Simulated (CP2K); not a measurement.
# CHFO (formyl fluoride) at PM6

Aim: the vertical ionisation energy of CHFO (formyl fluoride) at PM6, from 2 runs. 

Program for the calculation: CP2K 2026.2.

3 further runs of the same task are left out: 3 set aside as unsound or not needed.

**What was measured.**

From NIST CCCBDB, for the gas: dipole moment 2.02 D.

The runs below are set against these values where they give the same quantity.

### Step 1. The structure to begin with

CHFO has 4 atoms, charge 0, and is taken as a singlet. As SMILES, `O=CF`. The coordinates come from a PBE0-D4/def2-TZVP relaxation.

Bond lengths: O1–C2 1.174 Å, C2–F3 1.336 Å, C2–H4 1.097 Å. Angles: O1–C2–F3 122.9°, O1–C2–H4 127.8°, F3–C2–H4 109.3°.

### Step 2. A single-point energy at PM6

molecule.xyz reads:

```xyz
4

O     -0.889340     0.201180     0.827740
C     -0.046400     0.067520     0.021620
F      0.585200    -1.091810    -0.181820
H      0.350540     0.823120    -0.667550
```

mol.inp reads:

```
&GLOBAL
   PROJECT mol
   RUN_TYPE ENERGY
   PRINT_LEVEL MEDIUM
&END GLOBAL

&FORCE_EVAL
   METHOD QUICKSTEP
   &DFT
      &QS
         METHOD PM6
         EPS_DEFAULT 1.0E-10
         &SE
            &COULOMB
               CUTOFF [angstrom] 50
               RC_RANGE [angstrom] 0
            &END COULOMB
            &EXCHANGE
               CUTOFF [angstrom] 50
               RC_RANGE [angstrom] 0
            &END EXCHANGE
         &END SE
      &END QS
      &POISSON
         PERIODIC NONE
         POISSON_SOLVER ANALYTIC
      &END POISSON
      &SCF
         SCF_GUESS ATOMIC
         EPS_SCF 1.0E-06
         MAX_SCF 50
         &OT
            MINIMIZER DIIS
            PRECONDITIONER FULL_ALL
         &END OT
         &OUTER_SCF
            EPS_SCF 1.0E-06
            MAX_SCF 5
         &END OUTER_SCF
      &END SCF
      &PRINT
         &MOMENTS
            PERIODIC F
            REFERENCE COM
            MAX_MOMENT 1
         &END MOMENTS
         &MO_CUBES
            NLUMO 1
            NHOMO -1
            WRITE_CUBE F
         &END MO_CUBES
         &HIRSHFELD OFF
         &END HIRSHFELD
      &END PRINT
   &END DFT
   &SUBSYS
      &CELL
         ABC 11.5 11.9 11.5
         PERIODIC NONE
      &END CELL
      &TOPOLOGY
         COORD_FILE_NAME molecule.xyz
         COORD_FILE_FORMAT XYZ
         &CENTER_COORDINATES
         &END CENTER_COORDINATES
      &END TOPOLOGY
   &END SUBSYS
&END FORCE_EVAL
```

Started as:

```console
OMP_NUM_THREADS=1 cp2k.psmp mol.inp > mol.out
```

The log of the run:

```text
CP2K| version string:                                       CP2K version 2026.2
[...]
 GLOBAL| Method name                                                        CP2K
[...]
 GLOBAL| Run type                                                         ENERGY
[...]
                             - Atoms:                                          4
[...]
                             - Spherical basis functions:                     13
[...]
 Number of electrons:                                                         18
[...]
     1 OT DIIS     0.15E+00    0.0     0.32939583       -30.5409792139 -3.05E+01
[...]
    39 OT DIIS     0.15E+00    0.0     0.00000050       -33.0154569096 -7.74E-12
  *** SCF run converged in    39 steps ***
  Core-core repulsion energy [eV]:                            825.93516336999289
  Core Hamiltonian energy [eV]:                             -1501.95142573853127
  Two-electron integral energy [eV]:                         -444.76001759790159
  Electronic energy [eV]:                                   -1724.33143453748198
  Total energy [eV]:                                         -898.39627116748909
  Atomic reference energy [eV]:                               894.80505791035716
  Heat of formation [kcal/mol]:                               -82.81535165208463
[...]
 SE_DIPOLE| Moment [Debye]         -1.00178785      -1.38455558       1.54172994
 SE_DIPOLE| Derivative [a.u.]       0.00000000       0.00000000       0.00000000
 *** WARNING in qs_scf_post_se.F:140 :: Printing of MO cube files not ***
 *** implemented for Semi-Empirical method.                           ***
 ENERGY| Total FORCE_EVAL ( QS ) energy [hartree]            -33.015456909628284
[...]
```

Run time: 0.42 s. Hardware: 1 thread of Arm Neoverse V2, shared host.

### Step 3. The doublet cation

molecule.xyz is that of step 2.

molecule.inp reads:

```
&GLOBAL
  PROJECT_NAME molecule
  RUN_TYPE ENERGY
  PRINT_LEVEL MEDIUM
&END GLOBAL

&FORCE_EVAL
  METHOD QS
  &DFT
    CHARGE 1
    MULTIPLICITY 2
    LSD T
    &QS
      METHOD PM6
      EPS_DEFAULT 1.0E-10
      &SE
        &COULOMB
          CUTOFF [angstrom] 50
          RC_RANGE [angstrom] 0
        &END COULOMB
        &EXCHANGE
          CUTOFF [angstrom] 50
          RC_RANGE [angstrom] 0
        &END EXCHANGE
      &END SE
    &END QS
    &POISSON
      PERIODIC NONE
      POISSON_SOLVER ANALYTIC
    &END POISSON
    &SCF
      SCF_GUESS ATOMIC
      EPS_SCF 1.0E-06
      MAX_SCF 50
      &OT
        MINIMIZER DIIS
        PRECONDITIONER FULL_ALL
      &END OT
      &OUTER_SCF
        EPS_SCF 1.0E-06
        MAX_SCF 5
      &END OUTER_SCF
    &END SCF
    &PRINT
      &MOMENTS
        PERIODIC F
        REFERENCE COM
        MAX_MOMENT 1
      &END MOMENTS
      &MO_CUBES
        NLUMO 1
        NHOMO -1
        WRITE_CUBE F
      &END MO_CUBES
      &HIRSHFELD OFF
      &END HIRSHFELD
    &END PRINT
  &END DFT
  &SUBSYS
    &CELL
      ABC 11.5 11.9 11.5
      PERIODIC NONE
    &END CELL
    &TOPOLOGY
      COORD_FILE_NAME molecule.xyz
      COORD_FILE_FORMAT XYZ
      &CENTER_COORDINATES
      &END CENTER_COORDINATES
    &END TOPOLOGY
  &END SUBSYS
&END FORCE_EVAL
```

Started as:

```console
OMP_NUM_THREADS=1 cp2k.psmp molecule.inp > molecule.out
```

The log of the run:

```text
CP2K| version string:                                       CP2K version 2026.2
[...]
 GLOBAL| Method name                                                        CP2K
[...]
 GLOBAL| Run type                                                         ENERGY
[...]
                             - Atoms:                                          4
[...]
                             - Spherical basis functions:                     13
[...]
 Number of electrons:                                                          9
[...]
     1 OT DIIS     0.15E+00    0.0     0.16696077       -30.1260370144 -3.01E+01
[...]
    13 OT DIIS     0.15E+00    0.0     0.00000079       -32.5994014883 -7.11E-10
  *** SCF run converged in    13 steps ***
  Core-core repulsion energy [eV]:                            825.93516336999289
  Core Hamiltonian energy [eV]:                             -1425.51939529069796
  Two-electron integral energy [eV]:                         -574.98119094487095
  Electronic energy [eV]:                                   -1713.00999076313337
  Total energy [eV]:                                         -887.07482739314048
  Atomic reference energy [eV]:                               894.80505791035716
  Heat of formation [kcal/mol]:                               178.26336471765617
[...]
 SE_DIPOLE| Moment [Debye]          0.46319589      -2.49530334       0.47295920
 SE_DIPOLE| Derivative [a.u.]       0.00000000       0.00000000       0.00000000
 *** WARNING in qs_scf_post_se.F:140 :: Printing of MO cube files not ***
 *** implemented for Semi-Empirical method.                           ***
 ENERGY| Total FORCE_EVAL ( QS ) energy [hartree]            -32.599401488337357
[...]
```

Wall time 0.91 s (1 thread of Arm Neoverse V2, shared host).

### Step 4. Results

At PM6:

| quantity | value |
| --- | --- |
| singlet CHFO: total energy | -33.01546 Eh |
| singlet CHFO: dipole moment | 2.30 D |
| singlet CHFO: heat of formation | -82.8 kcal/mol |
| doublet cation: total energy | -32.59940 Eh |
| doublet cation: heat of formation | 178.3 kcal/mol |
| vertical ionisation energy (to the doublet cation) | 11.321 eV |

In words: Removing an electron at fixed nuclei costs 11.32 eV (1092 kJ/mol). Experiment gives 2.02 D for the dipole moment (NIST CCCBDB), so the computed value is 0.28 D (14 %) too high.
